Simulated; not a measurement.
# LiC (quartet): correlated methods under varied settings

What do other methods and options give for LiC (quartet) at this geometry, and how long do they take?

Program: an electronic-structure code, Gaussian basis. Level of theory: the settings change from run to run. These are calculated values, not measurements.

22 further runs of the same task are left out: 5 for a known fault of the program, 6 that didn't finish, 11 set aside as unsound or not needed. Runs told in other sessions of the task aren't counted.

### Step 1. The system

The geometry is a PBE0/def2-TZVP stationary point (not a proven minimum) of the parent state, kept for this charge and spin.

2 atoms, charge 0, spin multiplicity 4.

Atoms are counted from 1 here; the program's logs count them from 0.

Bond lengths: C1–Li2 2.280 Å.

### Step 2. CCSD(T) on UHF/cc-pVDZ

Input file in.yaml:

```yaml
crystal:
  periodic: [false, false, false]
  atoms:
    - {symbol: C, position_ang: [0.000000, 0.000000, 0.000000]}
    - {symbol: Li, position_ang: [0.000000, 0.000000, 2.280000]}
basis:
  gaussian: {orbitals: cc-pVDZ}
magnetization: {spin_polarized: true, initial_magnetization: 3}
correlation: {method: ccsd_t, electrons: outside_noble_gas}
scf: {lower_state_search: off}
```

Command:

```sh
$ dft run in.yaml --threads 1 --pin off --events-out ev --progress --plain --max-ram 2393MiB
```

Standard output, cut to the lines that bear on the results:

```text
Functional definition: HF
  name "HF"
  cite "Fock, Z. Phys. 61, 126 (1930) doi:10.1007/BF01340294"
  parent pbe
[...]
263 factors; integrals over basis functions are off by at most 3.6e-4 eV
[...]
mean field -1229.22833892 eV, -45.1733082543 hartree, gradient 3.1e-6 eV, S^2 3.754376; 0 other end points of the search recorded, 0 dependent functions left out
2 core orbitals not correlated: weight in the atoms' cores, before any rotation towards them, 1.000 or more for the frozen orbitals, at most 0.000 for the correlated occupied ones
reference -1229.22833892 eV, -45.1733082543 hartree; 4, 1 occupied and 22, 25 virtual orbitals, 263 factors
second order -1.98376069 eV of doubles, -0.00000000 eV of singles
cycle   1  -2.33334867 eV  change   -3.5e-1 eV  update   4.8e-2
[...]
cycle  12  -2.46785987 eV  change   -6.4e-7 eV  update   3.4e-6
perturbative correction -0.05536269 eV, -0.0020345413 hartree
Total energy: -1231.75156148 eV, -45.2660349731 hartree
Checks for a lower state left out: stability, starts, cluster_reference, orbital_swaps, neighbouring_geometries, increment
```

Wall time 0.27 s (1 thread of Arm Neoverse V1, shared host).

From the report: ⟨S²⟩ of the determinant 3.754 (pure quartet: 3.75); correlation -2.5232 eV; T1 0.025; largest double amplitude 0.03.

### Step 3. NEVPT2(5,4)/cc-pVDZ

Input file in.yaml:

```yaml
crystal:
  periodic: [false, false, false]
  atoms:
    - {symbol: C, position_ang: [0.000000, 0.000000, 0.000000]}
    - {symbol: Li, position_ang: [0.000000, 0.000000, 2.280000]}
basis:
  gaussian: {orbitals: cc-pVDZ}
magnetization: {spin_polarized: false, initial_magnetization: 3}
correlation: {method: sc_nevpt2, electrons: valence, active_space: {window: {electrons: 5, orbitals: 4}}}
```

The command is unchanged.

Standard output:

```text
Functional definition: HF
  name "HF"
  cite "Fock, Z. Phys. 61, 126 (1930) doi:10.1007/BF01340294"
  parent pbe
  exchange = exact_x
  correlation = 0
263 factors; integrals over basis functions are off by at most 3.6e-4 eV
mean field evaluation 1: about -1228.8083 eV, gradient 6.7e0 eV
mean field evaluation 2: about -1228.8154 eV, gradient 6.7e0 eV
mean field evaluation 4: about -1228.0697 eV, gradient 6.8e0 eV
mean field evaluation 8: about -1229.0332 eV, gradient 2.2e0 eV
mean field evaluation 16: about -1229.1912 eV, gradient 3.6e-6 eV
mean field -1229.19117963 eV, -45.1719426756 hartree, gradient 3.6e-6 eV, S^2 3.750000; 0 other end points of the search recorded, 0 dependent functions left out
reference -1229.19117963 eV, -45.1719426756 hartree; 6, 3 occupied and 22, 25 virtual orbitals, 263 factors
state -1229.19117963 eV, -45.1719426756 hartree
state -1229.19117963 eV, -45.1719426756 hartree; corrected -1231.10508213 eV, -45.2422772954 hartree
Total energy: -1231.10508213 eV, -45.2422772954 hartree
```

It took 0.18 s on 1 thread of Arm Neoverse V1, shared host.

From the report: 2 determinants; active occupations 2.00, 1.00, 1.00, 1.00.

### Step 4. BCCD(T) on ROHF/def2-SVP

Input file in.yaml:

```yaml
crystal:
  periodic: [false, false, false]
  atoms:
    - {symbol: C, position_ang: [0.000000, 0.000000, 0.000000]}
    - {symbol: Li, position_ang: [0.000000, 0.000000, 2.280000]}
basis:
  gaussian: {orbitals: def2-SVP}
magnetization: {spin_polarized: false, initial_magnetization: 3}
correlation: {method: bccd_t, electrons: outside_noble_gas}
```

The command is unchanged.

Standard output, cut to the lines that bear on the results:

```text
Functional definition: HF
  name "HF"
  cite "Fock, Z. Phys. 61, 126 (1930) doi:10.1007/BF01340294"
  parent pbe
[...]
273 factors; integrals over basis functions are off by at most 3.2e-4 eV
[...]
mean field -1227.99801998 eV, -45.1280948674 hartree, gradient 7.7e-6 eV, S^2 3.750000; 1 other end points of the search recorded, 0 dependent functions left out
determinant -1227.99801998 eV, -45.1280948674 hartree, with singles and doubles -1230.24381321 eV, -45.2106262463 hartree
determinant -1226.02871507 eV, -45.0557242468 hartree, with singles and doubles -1228.06155377 eV, -45.1304296909 hartree
2 core orbitals not correlated: weight in the atoms' cores, before any rotation towards them, 1.000 or more for the frozen orbitals, at most 0.000 for the correlated occupied ones
reference -1227.99801998 eV, -45.1280948674 hartree; 4, 1 occupied and 17, 20 virtual orbitals, 273 factors
second order -1.80384149 eV of doubles, -0.02610788 eV of singles
cycle   1  -2.24316958 eV  change    2.6e-3 eV  update   3.7e-3
[...]
cycle   9  -2.24253770 eV  change    3.5e-6 eV  update   3.6e-6
perturbative correction -0.05177087 eV, -0.0019025443 hartree
Total energy: -1230.29232855 eV, -45.2124091523 hartree
```

Wall time 0.45 s (1 thread of Arm Neoverse V1, shared host).

From the report: correlation -2.2943 eV; largest double amplitude 0.04.

### Step 5. MP2 on UHF/6-31G

Input file in.yaml:

```yaml
crystal:
  periodic: [false, false, false]
  atoms:
    - {symbol: C, position_ang: [0.000000, 0.000000, 0.000000]}
    - {symbol: Li, position_ang: [0.000000, 0.000000, 2.280000]}
basis:
  gaussian: {orbitals: 6-31G}
magnetization: {spin_polarized: true, initial_magnetization: 3}
correlation: {method: mp2, electrons: outside_noble_gas}
```

Launched as before.

Standard output:

```text
Functional definition: HF
  name "HF"
  cite "Fock, Z. Phys. 61, 126 (1930) doi:10.1007/BF01340294"
  parent pbe
  exchange = exact_x
  correlation = 0
253 factors; integrals over basis functions are off by at most 9.6e-5 eV
mean field evaluation 1: about -1228.2370 eV, gradient 8.5e0 eV
mean field evaluation 2: about -1228.2452 eV, gradient 8.4e0 eV
mean field evaluation 4: about -1228.8999 eV, gradient 9.0e-1 eV
mean field evaluation 8: about -1228.9201 eV, gradient 2.3e-4 eV
mean field -1228.92010986 eV, -45.1619810454 hartree, gradient 3.0e-6 eV, S^2 3.754557; 0 other end points of the search recorded, 0 dependent functions left out
2 core orbitals not correlated: weight in the atoms' cores, before any rotation towards them, 1.000 or more for the frozen orbitals, at most 0.000 for the correlated occupied ones
reference -1228.92010986 eV, -45.1619810454 hartree; 4, 1 occupied and 12, 15 virtual orbitals, 253 factors
second order -0.95920523 eV of doubles, -0.00000000 eV of singles
Total energy: -1229.87931509 eV, -45.1972311872 hartree
```

Run time: 0.09 s. Hardware: 1 thread of Arm Neoverse V1, shared host.

From the report: ⟨S²⟩ of the determinant 3.755 (pure quartet: 3.75).

### Step 6. BCCD(T)/def2-mTZVP

Input file in.yaml:

```yaml
crystal:
  periodic: [false, false, false]
  atoms:
    - {symbol: C, position_ang: [0.000000, 0.000000, 0.000000]}
    - {symbol: Li, position_ang: [0.000000, 0.000000, 2.280000]}
basis:
  gaussian: {orbitals: def2-mTZVP}
magnetization: {spin_polarized: false, initial_magnetization: 3}
hamiltonian: {xc: {name: PBE0}}
correlation: {method: bccd_t, electrons: outside_noble_gas}
output: {forces: true}
```

The command is unchanged.

Standard output, cut to the lines that bear on the results:

```text
Functional definition: PBE0
  name "PBE0"
  cite "Adamo & Barone, J. Chem. Phys. 110, 6158 (1999) doi:10.1063/1.478522"
  cite "Perdew, Burke & Ernzerhof, Phys. Rev. Lett. 77, 3865 (1996) doi:10.1103/PhysRevLett.77.3865"
  parent pbe
[...]
274 factors; integrals over basis functions are off by at most 2.2e-4 eV
[...]
mean field -1234.09866303 eV, -45.3522893643 hartree, gradient 5.6e-7 eV, S^2 3.750000; 0 other end points of the search recorded, 0 dependent functions left out
[...]
2 core orbitals not correlated: weight in the atoms' cores, before any rotation towards them, 1.000 or more for the frozen orbitals, at most 0.000 for the correlated occupied ones
reference -1229.19783856 eV, -45.1721873870 hartree; 4, 1 occupied and 21, 24 virtual orbitals, 274 factors
second order -2.07186865 eV of doubles, -0.08614029 eV of singles
cycle   1  -2.42994446 eV  change   -2.7e-1 eV  update   3.9e-2
[...]
cycle  13  -2.51751790 eV  change    8.2e-7 eV  update   9.5e-7
perturbative correction -0.06675975 eV, -0.0024533755 hartree
[...]
Total energy: -1231.78211621 eV, -45.2671578389 hartree
Atom 0 at     0.000000     0.000000     0.000000 Å, force    -0.000000    -0.000000     1.451654 eV/Å
Atom 1 at     0.000000     0.000000     2.280000 Å, force    -0.000000    -0.000000    -1.451654 eV/Å
Dipole moment:    -0.000000    -0.000000     1.658116 e Å
```

Run time: 1.7 s. Hardware: 1 thread of Arm Neoverse V1, shared host.

From the report: correlation -2.5843 eV; largest double amplitude 0.04.

### Step 7. MP2 on ROHF/def2-mTZVP

Edit in.yaml of step 6 so:

```diff
@@ -8,4 +8,3 @@
 magnetization: {spin_polarized: false, initial_magnetization: 3}
-hamiltonian: {xc: {name: PBE0}}
-correlation: {method: bccd_t, electrons: outside_noble_gas}
+correlation: {method: mp2, electrons: outside_noble_gas}
 output: {forces: true}
```

The command is unchanged.

Standard output, cut to the lines that bear on the results:

```text
Functional definition: HF
  name "HF"
  cite "Fock, Z. Phys. 61, 126 (1930) doi:10.1007/BF01340294"
  parent pbe
[...]
274 factors; integrals over basis functions are off by at most 2.2e-4 eV
[...]
mean field -1229.33349969 eV, -45.1771728415 hartree, gradient 4.8e-6 eV, S^2 3.750000; 0 other end points of the search recorded, 0 dependent functions left out
2 core orbitals not correlated: weight in the atoms' cores, before any rotation towards them, 1.000 or more for the frozen orbitals, at most 0.000 for the correlated occupied ones
reference -1229.33349969 eV, -45.1771728415 hartree; 4, 1 occupied and 21, 24 virtual orbitals, 274 factors
second order -1.97474094 eV of doubles, -0.02407001 eV of singles
[...]
Total energy: -1231.33231065 eV, -45.2506277894 hartree
Atom 0 at     0.000000     0.000000     0.000000 Å, force     0.000000    -0.000000     1.473004 eV/Å
Atom 1 at     0.000000     0.000000     2.280000 Å, force    -0.000000     0.000000    -1.473004 eV/Å
Dipole moment:    -0.000000     0.000000     1.686367 e Å
```

It took 0.18 s on 1 thread of Arm Neoverse V1, shared host.

### Step 8. CCSDT on ROHF/6-31G

Input file in.yaml:

```yaml
crystal:
  periodic: [false, false, false]
  atoms:
    - {symbol: C, position_ang: [0.000000, 0.000000, 0.000000]}
    - {symbol: Li, position_ang: [0.000000, 0.000000, 2.280000]}
basis:
  gaussian: {orbitals: 6-31G}
magnetization: {spin_polarized: false, initial_magnetization: 3}
correlation: {method: ccsdt, electrons: all}
scf: {lower_state_search: off}
output: {forces: true}
```

Launched as before.

Standard output, cut to the lines that bear on the results:

```text
Functional definition: HF
  name "HF"
  cite "Fock, Z. Phys. 61, 126 (1930) doi:10.1007/BF01340294"
  parent pbe
[...]
385 factors; integrals over basis functions are off by at most 2.3e-7 eV
[...]
mean field -1228.88328597 eV, -45.1606277923 hartree, gradient 4.0e-6 eV, S^2 3.750000; 0 other end points of the search recorded, 0 dependent functions left out
reference -1228.88328597 eV, -45.1606277923 hartree; 6, 3 occupied and 12, 15 virtual orbitals, 385 factors
second order -0.99326535 eV of doubles, -0.02325988 eV of singles
cycle   1  -1.21517488 eV  change   -2.0e-1 eV  update   6.1e-2
[...]
cycle  19  -1.39674461 eV  change    5.4e-7 eV  update   5.2e-7
[...]
Total energy: -1230.28003058 eV, -45.2119572101 hartree
Atom 0 at     0.000000     0.000000     0.000000 Å, force     0.000000    -0.000000     1.396253 eV/Å
Atom 1 at     0.000000     0.000000     2.280000 Å, force    -0.000000     0.000000    -1.396253 eV/Å
Dipole moment:     0.000000    -0.000000     1.378902 e Å
Checks for a lower state left out: starts, cluster_reference, orbital_swaps, neighbouring_geometries, increment
```

Wall time 3.7 s (1 thread of Arm Neoverse V1, shared host).

From the report: correlation -1.3967 eV; T1 0.028; largest double amplitude 0.04.

### Step 9. MP2 on UHF/def2-SVPD

Input file in.yaml:

```yaml
crystal:
  periodic: [false, false, false]
  atoms:
    - {symbol: C, position_ang: [0.000000, 0.000000, 0.000000]}
    - {symbol: Li, position_ang: [0.000000, 0.000000, 2.280000]}
basis:
  gaussian: {orbitals: def2-SVPD}
magnetization: {spin_polarized: true, initial_magnetization: 3}
correlation: {method: mp2, electrons: outside_noble_gas}
```

Launched as before.

Standard output:

```text
Functional definition: HF
  name "HF"
  cite "Fock, Z. Phys. 61, 126 (1930) doi:10.1007/BF01340294"
  parent pbe
  exchange = exact_x
  correlation = 0
369 factors; integrals over basis functions are off by at most 2.4e-4 eV
mean field evaluation 1: about -1227.4295 eV, gradient 8.8e0 eV
mean field evaluation 2: about -1227.4341 eV, gradient 8.7e0 eV
mean field evaluation 4: about -1228.0892 eV, gradient 8.5e-1 eV
mean field evaluation 8: about -1228.1081 eV, gradient 1.4e-3 eV
mean field -1228.10814321 eV, -45.1321418215 hartree, gradient 5.6e-6 eV, S^2 3.757533; 0 other end points of the search recorded, 0 dependent functions left out
2 core orbitals not correlated: weight in the atoms' cores, before any rotation towards them, 1.000 or more for the frozen orbitals, at most 0.000 for the correlated occupied ones
reference -1228.10814321 eV, -45.1321418215 hartree; 4, 1 occupied and 26, 29 virtual orbitals, 369 factors
second order -2.02908760 eV of doubles, -0.00000000 eV of singles
Total energy: -1230.13723082 eV, -45.2067094156 hartree
```

Wall time 0.15 s (1 thread of Arm Neoverse V1, shared host).

From the report: ⟨S²⟩ of the determinant 3.758 (pure quartet: 3.75).

### Step 10. CCSD(T) on ROHF/def2-SVPD

Input file in.yaml:

```yaml
crystal:
  periodic: [false, false, false]
  atoms:
    - {symbol: C, position_ang: [0.000000, 0.000000, 0.000000]}
    - {symbol: Li, position_ang: [0.000000, 0.000000, 2.280000]}
basis:
  gaussian: {orbitals: def2-SVPD}
magnetization: {spin_polarized: false, initial_magnetization: 3}
correlation: {method: ccsd_t, electrons: all}
```

The command is unchanged.

Standard output, cut to the lines that bear on the results:

```text
Functional definition: HF
  name "HF"
  cite "Fock, Z. Phys. 61, 126 (1930) doi:10.1007/BF01340294"
  parent pbe
[...]
369 factors; integrals over basis functions are off by at most 2.4e-4 eV
[...]
mean field -1228.05524165 eV, -45.1301977249 hartree, gradient 3.9e-6 eV, S^2 3.750000; 2 other end points of the search recorded, 0 dependent functions left out
determinant -1228.05524165 eV, -45.1301977249 hartree, with singles and doubles -1230.69304126 eV, -45.2271350726 hartree
determinant -1226.07095678 eV, -45.0572766010 hartree, with singles and doubles -1228.37292636 eV, -45.1418724226 hartree
determinant -1224.59056798 eV, -45.0028733159 hartree, with singles and doubles -1226.89612967 eV, -45.0876011454 hartree
reference -1228.05524165 eV, -45.1301977249 hartree; 6, 3 occupied and 26, 29 virtual orbitals, 369 factors
second order -2.16227883 eV of doubles, -0.03126325 eV of singles
cycle   1  -2.65884217 eV  change   -2.1e-1 eV  update   2.1e-2
[...]
cycle  10  -2.67710321 eV  change   -1.0e-6 eV  update   8.6e-6
perturbative correction -0.07567283 eV, -0.0027809252 hartree
Total energy: -1230.80801769 eV, -45.2313603785 hartree
```

Wall time 0.84 s (1 thread of Arm Neoverse V1, shared host).

From the report: correlation -2.7528 eV; T1 0.022; largest double amplitude 0.04.

### Step 11. The runs in one table

```
                                level         correlated  functions  energy (eV)    time
               CCSD(T) on UHF/cc-pVDZ  outside noble gas         28   -1231.7516  0.27 s
                  NEVPT2(5,4)/cc-pVDZ            valence         28   -1231.1051  0.18 s
             BCCD(T) on ROHF/def2-SVP  outside noble gas         23   -1230.2923  0.45 s
                     MP2 on UHF/6-31G  outside noble gas         18   -1229.8793  0.09 s
BCCD(T)/def2-mTZVP (on PBE0 orbitals)  outside noble gas         27   -1231.7821   1.7 s
               MP2 on ROHF/def2-mTZVP  outside noble gas         27   -1231.3323  0.18 s
                  CCSDT on ROHF/6-31G                all         18   -1230.2800   3.7 s
                 MP2 on UHF/def2-SVPD  outside noble gas         32   -1230.1372  0.15 s
            CCSD(T) on ROHF/def2-SVPD                all         32   -1230.8080  0.84 s
```

### Step 12. What came out

| quantity | value |
| --- | --- |
| runs | 9 |
| quickest | MP2 on UHF/6-31G, 0.09 s |
| slowest | CCSDT on ROHF/6-31G, 3.7 s |

In words: Total energies in different bases, with other cores or another treatment of relativity can't be set against each other. CCSDT on ROHF/6-31G took 41 times as long as MP2 on UHF/6-31G; the jobs differ in more than the method.
